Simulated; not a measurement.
**Si(SiH3)2H2 (Si3H8): Born-Oppenheimer dynamics**

What does Si(SiH3)2H2 (Si3H8) do in its first 15 fs with a Nosé-Hoover thermostat, with the temperature set to 1000 K?

Computed with an electronic-structure code, Gaussian basis. Level: BLYP/6-31G* with D3(BJ) with three-body dispersion.

## Step 1: The geometry

The geometry comes from an earlier relaxation with PBE0-D4/def2-SVP; it is a stationary point, not always the lowest conformer.

11 atoms, charge 0, spin multiplicity 1.

Atoms are counted from 1 here; the program's logs count them from 0.

Bond lengths: Si1–Si2 2.345 Å, Si1–Si6 2.345 Å, Si1–H10 1.498 Å, Si1–H11 1.498 Å, Si2–H3 1.496 Å, Si2–H4 1.495 Å, Si2–H5 1.496 Å, Si6–H7 1.496 Å, Si6–H8 1.496 Å, Si6–H9 1.495 Å. Angles: Si2–Si1–Si6 109.5°, Si2–Si1–H10 109.7°, Si2–Si1–H11 109.7°, Si6–Si1–H10 109.7°, Si6–Si1–H11 109.8°, H10–Si1–H11 108.4°, Si1–Si2–H3 109.6°, Si1–Si2–H4 111.3°, Si1–Si2–H5 109.5°, H3–Si2–H4 108.9°, H3–Si2–H5 108.6°, H4–Si2–H5 108.9°, Si1–Si6–H7 109.6°, Si1–Si6–H8 109.5°, Si1–Si6–H9 111.3°, H7–Si6–H8 108.6°, H7–Si6–H9 108.9°, H8–Si6–H9 108.9°.

## Step 2: Dynamics

The input, in.yaml:

```yaml
crystal:
  periodic: [false, false, false]
  atoms:
    - {symbol: Si, position_ang: [-0.808752, 0.030649, -0.573108]}
    - {symbol: Si, position_ang: [-0.813513, -0.024699, 1.771030]}
    - {symbol: H, position_ang: [-0.131383, -1.269432, 2.244878]}
    - {symbol: H, position_ang: [-2.207595, -0.000718, 2.311359]}
    - {symbol: H, position_ang: [-0.067741, 1.158864, 2.301080]}
    - {symbol: Si, position_ang: [1.401988, 0.001687, -1.354107]}
    - {symbol: H, position_ang: [2.087136, -1.239293, -0.875193]}
    - {symbol: H, position_ang: [2.137434, 1.189151, -0.818546]}
    - {symbol: H, position_ang: [1.449858, 0.035498, -2.848170]}
    - {symbol: H, position_ang: [-1.496162, 1.273000, -1.050379]}
    - {symbol: H, position_ang: [-1.551270, -1.154717, -1.108843]}
basis:
  gaussian: {orbitals: "6-31G*"}
hamiltonian: {xc: {name: BLYP}, dispersion: d3bjatm}
md: {timestep: 1 fs, n_steps: 15, ensemble: nvt_nose_hoover, temperature: 1000, initial_velocities: maxwell_boltzmann, seed: 811}
scf: {omitted_lower_state_checks: [starts]}
```

Launch:

```sh
dft run in.yaml --threads 4 --pin off --events-out ev --progress --plain --max-ram 3916MiB
```

The program printed:

```text
Functional definition: BLYP
  name "BLYP"
  cite "Becke, Phys. Rev. A 38, 3098 (1988) doi:10.1103/PhysRevA.38.3098"
  cite "Lee, Yang & Parr, Phys. Rev. B 37, 785 (1988) doi:10.1103/PhysRevB.37.785"
  parameter beta = 0.0042
  parameter a = 0.04918
  parameter b = 0.132
  parameter c = 0.2533
  parameter d = 0.349
  exchange = b88_x(beta = beta)
  correlation = lyp_c(a = a, b = b, c = c, d = d)
these checks for a lower state are left out or cut short: starts
978 factors; their error is unknown
mean field evaluation 1: about -23759.0234 eV, gradient 1.7e1 eV
mean field evaluation 2: about -23760.0813 eV, gradient 8.3e0 eV
mean field evaluation 4: about -23760.3844 eV, gradient 4.5e-1 eV
mean field evaluation 8: about -23760.2830 eV, gradient 7.8e-3 eV
mean field -23760.28296571 eV, -873.1742936916 hartree, gradient 7.0e-5 eV, S^2 0.000000; 0 other end points of the search recorded, 0 dependent functions left out
the calculation of the forces begins
reference -23760.28336062 eV, -873.1743082042 hartree; 25, 25 occupied and 48, 48 virtual orbitals, 978 factors
md step     0: t =     0.00 fs  T =  1000.0 K  F+E_penalty+E_count = -23760.83123344 eV  E_kin = 1.163340 eV  conserved = -23759.66789345 eV  (20 SCF iters)
these checks for a lower state are left out or cut short: starts, cluster_reference, orbital_swaps, neighbouring_geometries, increment
978 factors; their error is unknown
mean field evaluation 16: about -23760.2223 eV, gradient 2.8e-5 eV
mean field -23760.22231415 eV, -873.1720647878 hartree, gradient 8.2e-5 eV, S^2 0.000000; 0 other end points of the search recorded, 0 dependent functions left out
the calculation of the forces begins
reference -23760.22271030 eV, -873.1720793460 hartree; 25, 25 occupied and 48, 48 virtual orbitals, 978 factors
md step     1: t =     1.00 fs  T =   948.7 K  F+E_penalty+E_count = -23760.76915733 eV  E_kin = 1.103697 eV  conserved = -23759.66546207 eV  (22 SCF iters, 3 dispersion substeps)
these checks for a lower state are left out or cut short: starts, cluster_reference, orbital_swaps, neighbouring_geometries, increment
978 factors; their error is unknown
mean field -23760.06227346 eV, -873.1661834009 hartree, gradient 8.2e-5 eV, S^2 0.000000; 0 other end points of the search recorded, 0 dependent functions left out
the calculation of the forces begins
reference -23760.06267005 eV, -873.1661979755 hartree; 25, 25 occupied and 48, 48 virtual orbitals, 978 factors
md step     2: t =     2.00 fs  T =   815.9 K  F+E_penalty+E_count = -23760.60863044 eV  E_kin = 0.949139 eV  conserved = -23759.65950679 eV  (22 SCF iters, 3 dispersion substeps)
these checks for a lower state are left out or cut short: starts, cluster_reference, orbital_swaps, neighbouring_geometries, increment
978 factors; their error is unknown
mean field -23759.89368707 eV, -873.1599879654 hartree, gradient 7.5e-5 eV, S^2 0.000000; 0 other end points of the search recorded, 0 dependent functions left out
the calculation of the forces begins
reference -23759.89408337 eV, -873.1600025292 hartree; 25, 25 occupied and 48, 48 virtual orbitals, 978 factors
md step     3: t =     3.00 fs  T =   675.9 K  F+E_penalty+E_count = -23760.44042011 eV  E_kin = 0.786337 eV  conserved = -23759.65414102 eV  (23 SCF iters, 3 dispersion substeps)
these checks for a lower state are left out or cut short: starts, cluster_reference, orbital_swaps, neighbouring_geometries, increment
978 factors; their error is unknown
mean field evaluation 32: about -23759.7976 eV, gradient 7.5e-5 eV
mean field -23759.79758470 eV, -873.1564562685 hartree, gradient 7.5e-5 eV, S^2 0.000000; 0 other end points of the search recorded, 0 dependent functions left out
the calculation of the forces begins
reference -23759.79798037 eV, -873.1564708092 hartree; 25, 25 occupied and 48, 48 virtual orbitals, 978 factors
md step     4: t =     4.00 fs  T =   594.2 K  F+E_penalty+E_count = -23760.34465258 eV  E_kin = 0.691227 eV  conserved = -23759.65356630 eV  (23 SCF iters, 3 dispersion substeps)
these checks for a lower state are left out or cut short: starts, cluster_reference, orbital_swaps, neighbouring_geometries, increment
978 factors; their error is unknown
mean field -23759.78547377 eV, -873.1560112000 hartree, gradient 7.4e-5 eV, S^2 0.000000; 0 other end points of the search recorded, 0 dependent functions left out
the calculation of the forces begins
reference -23759.78586879 eV, -873.1560257167 hartree; 25, 25 occupied and 48, 48 virtual orbitals, 978 factors
md step     5: t =     5.00 fs  T =   580.5 K  F+E_penalty+E_count = -23760.33164879 eV  E_kin = 0.675359 eV  conserved = -23759.65656306 eV  (23 SCF iters, 3 dispersion substeps)
these checks for a lower state are left out or cut short: starts, cluster_reference, orbital_swaps, neighbouring_geometries, increment
978 factors; their error is unknown
mean field -23759.81361027 eV, -873.1570451974 hartree, gradient 7.3e-5 eV, S^2 0.000000; 0 other end points of the search recorded, 0 dependent functions left out
the calculation of the forces begins
reference -23759.81400469 eV, -873.1570596921 hartree; 25, 25 occupied and 48, 48 virtual orbitals, 978 factors
md step     6: t =     6.00 fs  T =   600.7 K  F+E_penalty+E_count = -23760.35749123 eV  E_kin = 0.698777 eV  conserved = -23759.65917732 eV  (23 SCF iters, 3 dispersion substeps)
these checks for a lower state are left out or cut short: starts, cluster_reference, orbital_swaps, neighbouring_geometries, increment
978 factors; their error is unknown
mean field -23759.83802030 eV, -873.1579422494 hartree, gradient 7.2e-5 eV, S^2 0.000000; 0 other end points of the search recorded, 0 dependent functions left out
the calculation of the forces begins
reference -23759.83841417 eV, -873.1579567237 hartree; 25, 25 occupied and 48, 48 virtual orbitals, 978 factors
md step     7: t =     7.00 fs  T =   618.7 K  F+E_penalty+E_count = -23760.37933099 eV  E_kin = 0.719708 eV  conserved = -23759.66033986 eV  (23 SCF iters, 3 dispersion substeps)
these checks for a lower state are left out or cut short: starts, cluster_reference, orbital_swaps, neighbouring_geometries, increment
978 factors; their error is unknown
mean field -23759.83524961 eV, -873.1578404285 hartree, gradient 8.4e-5 eV, S^2 0.000000; 0 other end points of the search recorded, 0 dependent functions left out
the calculation of the forces begins
reference -23759.83564291 eV, -873.1578548819 hartree; 25, 25 occupied and 48, 48 virtual orbitals, 978 factors
md step     8: t =     8.00 fs  T =   614.7 K  F+E_penalty+E_count = -23760.37503232 eV  E_kin = 0.715065 eV  conserved = -23759.66099477 eV  (22 SCF iters, 3 dispersion substeps)
these checks for a lower state are left out or cut short: starts, cluster_reference, orbital_swaps, neighbouring_geometries, increment
978 factors; their error is unknown
mean field -23759.79340969 eV, -873.1563028397 hartree, gradient 8.9e-5 eV, S^2 0.000000; 0 other end points of the search recorded, 0 dependent functions left out
the calculation of the forces begins
reference -23759.79380240 eV, -873.1563172715 hartree; 25, 25 occupied and 48, 48 virtual orbitals, 978 factors
md step     9: t =     9.00 fs  T =   578.7 K  F+E_penalty+E_count = -23760.33313738 eV  E_kin = 0.673251 eV  conserved = -23759.66126914 eV  (22 SCF iters, 3 dispersion substeps)
these checks for a lower state are left out or cut short: starts, cluster_reference, orbital_swaps, neighbouring_geometries, increment
978 factors; their error is unknown
mean field evaluation 64: about -23759.7116 eV, gradient 1.7e-5 eV
mean field -23759.71162008 eV, -873.1532971271 hartree, gradient 1.7e-5 eV, S^2 0.000000; 0 other end points of the search recorded, 0 dependent functions left out
the calculation of the forces begins
reference -23759.71201224 eV, -873.1533115386 hartree; 25, 25 occupied and 48, 48 virtual orbitals, 978 factors
md step    10: t =    10.00 fs  T =   510.7 K  F+E_penalty+E_count = -23760.25219300 eV  E_kin = 0.594076 eV  conserved = -23759.65987731 eV  (24 SCF iters, 3 dispersion substeps)
these checks for a lower state are left out or cut short: starts, cluster_reference, orbital_swaps, neighbouring_geometries, increment
978 factors; their error is unknown
mean field -23759.61722673 eV, -873.1498282354 hartree, gradient 1.4e-5 eV, S^2 0.000000; 0 other end points of the search recorded, 0 dependent functions left out
the calculation of the forces begins
reference -23759.61761838 eV, -873.1498426282 hartree; 25, 25 occupied and 48, 48 virtual orbitals, 978 factors
md step    11: t =    11.00 fs  T =   433.8 K  F+E_penalty+E_count = -23760.15845914 eV  E_kin = 0.504689 eV  conserved = -23759.65591267 eV  (25 SCF iters, 3 dispersion substeps)
these checks for a lower state are left out or cut short: starts, cluster_reference, orbital_swaps, neighbouring_geometries, increment
978 factors; their error is unknown
mean field -23759.57376238 eV, -873.1482309499 hartree, gradient 1.9e-5 eV, S^2 0.000000; 0 other end points of the search recorded, 0 dependent functions left out
the calculation of the forces begins
reference -23759.57415355 eV, -873.1482453250 hartree; 25, 25 occupied and 48, 48 virtual orbitals, 978 factors
md step    12: t =    12.00 fs  T =   399.9 K  F+E_penalty+E_count = -23760.11463335 eV  E_kin = 0.465213 eV  conserved = -23759.65195401 eV  (24 SCF iters, 3 dispersion substeps)
these checks for a lower state are left out or cut short: starts, cluster_reference, orbital_swaps, neighbouring_geometries, increment
978 factors; their error is unknown
mean field -23759.63908683 eV, -873.1506315791 hartree, gradient 1.5e-5 eV, S^2 0.000000; 0 other end points of the search recorded, 0 dependent functions left out
the calculation of the forces begins
reference -23759.63947763 eV, -873.1506459410 hartree; 25, 25 occupied and 48, 48 virtual orbitals, 978 factors
md step    13: t =    13.00 fs  T =   454.3 K  F+E_penalty+E_count = -23760.17853089 eV  E_kin = 0.528473 eV  conserved = -23759.65305456 eV  (26 SCF iters, 3 dispersion substeps)
these checks for a lower state are left out or cut short: starts, cluster_reference, orbital_swaps, neighbouring_geometries, increment
978 factors; their error is unknown
mean field -23759.79547372 eV, -873.1563786914 hartree, gradient 1.5e-5 eV, S^2 0.000000; 0 other end points of the search recorded, 0 dependent functions left out
the calculation of the forces begins
reference -23759.79586453 eV, -873.1563930534 hartree; 25, 25 occupied and 48, 48 virtual orbitals, 978 factors
md step    14: t =    14.00 fs  T =   582.2 K  F+E_penalty+E_count = -23760.33299990 eV  E_kin = 0.677307 eV  conserved = -23759.65931632 eV  (26 SCF iters, 3 dispersion substeps)
these checks for a lower state are left out or cut short: starts, cluster_reference, orbital_swaps, neighbouring_geometries, increment
978 factors; their error is unknown
mean field evaluation 96: about -23759.9496 eV, gradient 2.0e-5 eV
mean field -23759.94961929 eV, -873.1620434365 hartree, gradient 1.6e-5 eV, S^2 0.000000; 0 other end points of the search recorded, 0 dependent functions left out
the calculation of the forces begins
reference -23759.95001055 eV, -873.1620578153 hartree; 25, 25 occupied and 48, 48 virtual orbitals, 978 factors
these checks for a lower state are left out or cut short: starts
978 factors; their error is unknown
mean field -23759.94961929 eV, -873.1620434365 hartree, gradient 1.6e-5 eV, S^2 0.000000; 0 other end points of the search recorded, 0 dependent functions left out
the calculation of the forces begins
reference -23759.95001055 eV, -873.1620578153 hartree; 25, 25 occupied and 48, 48 virtual orbitals, 978 factors
md step    15: t =    15.00 fs  T =   709.0 K  F+E_penalty+E_count = -23760.48541410 eV  E_kin = 0.824805 eV  conserved = -23759.66507621 eV  (11 SCF iters, 3 dispersion substeps)
Total energy: -23760.48580537 eV, -873.1817479117 hartree
Atom 0 at    -0.863573     0.081397    -0.638531 Å, force     0.966979    -0.583898     1.063583 eV/Å
Atom 1 at    -0.810228    -0.050073     1.854057 Å, force    -0.238248     0.264028    -0.771706 eV/Å
Atom 2 at    -0.242718    -1.407328     2.141917 Å, force     0.457672     0.212760     0.150863 eV/Å
Atom 3 at    -2.137310    -0.146730     2.526800 Å, force    -0.313771     0.110183    -0.173657 eV/Å
Atom 4 at    -0.176427     1.182642     2.499621 Å, force     0.159370    -0.591612    -0.212874 eV/Å
Atom 5 at     1.463403    -0.003989    -1.390765 Å, force    -1.094324     0.475071     0.452247 eV/Å
Atom 6 at     1.953998    -0.909480    -0.341538 Å, force     0.446262    -0.449392     0.137952 eV/Å
Atom 7 at     2.170043     1.303424    -1.192103 Å, force    -0.025501    -0.030766    -0.179526 eV/Å
Atom 8 at     1.640180    -0.560750    -2.760554 Å, force     0.086473    -0.004616    -0.073535 eV/Å
Atom 9 at    -1.730866     1.149995    -1.088743 Å, force    -0.410936     0.849031    -0.351637 eV/Å
Atom 10 at    -1.531885    -1.168246    -1.098332 Å, force    -0.033976    -0.250788    -0.041710 eV/Å
Dipole moment:     0.093384     0.042285    -0.120113 e Å
Checks for a lower state left out: starts
```

Wall time 13 s (4 threads of Arm Neoverse V1, shared host).

## Step 3: The trajectory

Step by step, with energies from the first frame:

| time (fs) | T (K) | potential (meV) | conserved (meV) | Si1–H10 (Å) |
| --- | --- | --- | --- | --- |
| 0.0 | 1000 | 0.0 | 0.00 | 1.498 |
| 1.0 | 949 | 62.1 | 2.43 | 1.551 |
| 2.0 | 816 | 222.6 | 8.39 | 1.597 |
| 3.0 | 676 | 390.8 | 13.75 | 1.631 |
| 4.0 | 594 | 486.6 | 14.33 | 1.650 |
| 5.0 | 581 | 499.6 | 11.33 | 1.652 |
| 6.0 | 601 | 473.7 | 8.72 | 1.638 |
| 7.0 | 619 | 451.9 | 7.55 | 1.608 |
| 8.0 | 615 | 456.2 | 6.90 | 1.565 |
| 9.0 | 579 | 498.1 | 6.62 | 1.513 |
| 10.0 | 511 | 579.0 | 8.02 | 1.459 |
| 11.0 | 434 | 672.8 | 11.98 | 1.414 |
| 12.0 | 400 | 716.6 | 15.94 | 1.386 |
| 13.0 | 454 | 652.7 | 14.84 | 1.383 |
| 14.0 | 582 | 498.2 | 8.58 | 1.406 |
| 15.0 | 709 | 345.8 | 2.82 | 1.448 |

Positions (Å) and forces (eV/Å) at 15.0 fs:

```xyz
11

Si   -0.864    0.081   -0.639    0.967   -0.584    1.064
Si   -0.810   -0.050    1.854   -0.238    0.264   -0.772
H    -0.243   -1.407    2.142    0.458    0.213    0.151
H    -2.137   -0.147    2.527   -0.314    0.110   -0.174
H    -0.176    1.183    2.500    0.159   -0.592   -0.213
Si    1.463   -0.004   -1.391   -1.094    0.475    0.452
H     1.954   -0.909   -0.342    0.446   -0.449    0.138
H     2.170    1.303   -1.192   -0.026   -0.031   -0.180
H     1.640   -0.561   -2.761    0.086   -0.005   -0.074
H    -1.731    1.150   -1.089   -0.411    0.849   -0.352
H    -1.532   -1.168   -1.098   -0.034   -0.251   -0.042
```

## Step 4: What came out

| quantity | value |
| --- | --- |
| length | 15 steps of 1.0 fs |
| temperature, first and last frame | 1000, 709 K |
| temperature, second half | mean 535 K, from 400 to 709 K |
| swing of the potential | 717 meV |
| largest change of the conserved energy | 15.94 meV |
| range of Si1–H10 | 1.383 to 1.652 Å |

From 1000 K at the start the temperature swings between 400 and 1000 K: with 11 atoms it has no steady value yet; energy flows between kinetic and potential parts, and any thermostat adds or takes heat. The conserved energy moves by 15.94 meV, 2.2 % of the potential's swing, so the step is short enough for this stretch. Si1–H10 swings most, by 0.27 Å; no bond breaks. A run of 15 fs gives no averages.
